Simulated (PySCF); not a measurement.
## How well do the runs reproduce experiment for C4H10O?

**Measured values to compare with.**

Abu-samha, Wang, Carroll, Saethre, Boerve, Phys. Chem. Chem. Phys. 2026 (oxygen 1s photoelectron spectroscopy of gaseous alcohols) lists, for the gas: O 1s binding energy of O5 538.56 eV; C 1s binding energy of C4 291.941 eV.

The runs below try to reproduce these values; the comparison stands at the end.

Compound: C4H10O.
SMILES with atom numbers: `[CH3:1][CH:2]([CH3:3])[CH2:4][OH:5]` (hydrogens: H6, H7, H8 on C1; H9 on C2; H10, H11, H12 on C3; H13, H14 on C4; H15 on O5)

Structure used (PBE0-D3(BJ)/def2-SVP), in Å, numbered top down from 1:
```
atom  x, y, z in Å
C1     0.251    1.423   -0.398
C2     0.158   -0.097   -0.402
C3     1.453   -0.749    0.063
C4    -1.015   -0.578    0.438
O5    -2.205   -0.049   -0.084
H6     1.038    1.776   -1.083
H7     0.494    1.797    0.611
H8    -0.704    1.870   -0.705
H9    -0.049   -0.426   -1.437
H10    2.300   -0.438   -0.567
H11    1.394   -1.848    0.026
H12    1.691   -0.460    1.101
H13   -0.852   -0.260    1.491
H14   -1.029   -1.687    0.437
H15   -2.926   -0.275    0.509
```

Runs made with PySCF (gas phase, on this PBE0-D3(BJ)/def2-SVP geometry; non-relativistic but for the core-level run):

```json
{"level": "delta-SCF UKS SCAN, pcX-2 on the ionised atom, pcseg-1 elsewhere, spin-free X2C", "job": "ΔSCF core ionisation, 4 holes", "basis functions": "151", "wall time": "36 s"}
```

Hardware: an x86-64 server with one thread (shared host).

## Comparison

**Core binding energies.** PySCF 2.14.0, delta-SCF UKS SCAN, pcX-2 on the ionised atom, pcseg-1 elsewhere, spin-free X2C.

```tsv
level and atom	computed (eV)	measured (eV)	computed − measured (eV)
O 1s, O5	538.69	538.56	+0.13
C 1s, C4	291.95	291.941	+0.01
```

Sources, in the order of the opening: Abu-samha, Wang, Carroll, Saethre, Boerve, Phys. Chem. Chem. Phys. 2026 (oxygen 1s photoelectron spectroscopy of gaseous alcohols). Against the first value of each row the mean signed difference is +0.07 eV and the largest in size +0.13 eV. The computed values are vertical, without vibrational structure; measured positions hang on the energy calibration. 

No measured geometry was used, and the causes of the misses weren't examined.
